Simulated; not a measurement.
For rock-salt YN, PBEsol-D3(BJ) (plane waves, PAW) gives:

* **equilibrium lattice constant a**: 4.820 Å
* **bulk modulus**: 180 GPa
* **band gap**: 0.03 eV

Problem. What does LC-ωPBE (plane waves, PAW) give for the same quantities?

Solution. 
- lattice constant a: 4.877 Å (rises by 1.2 %)
- bulk modulus: 181 GPa (hardly moves)
- band gap: 5.72 eV (increases by 5.69 eV)

For comparison: lattice constant a 4.877 Å (measured, temperature not stated, not corrected to a static lattice; as tabulated in Soto et al. (2007), arXiv:cond-mat/0703568).

Changes are worked out from the printed values.

Unless a cell is named, each level is at its own relaxed cell (PBEsol-D3(BJ) 14.00, LC-ωPBE 14.50 Å³/atom).

Levels without +SOC have no spin–orbit coupling; where heavier elements are present it shifts gaps, mostly down, and can invert bands. Density-functional gaps are differences of (generalised) Kohn–Sham levels.

The program's density-functional and Hartree–Fock values are scalar-relativistic unless marked +SOC, with PAW data made under PBE.
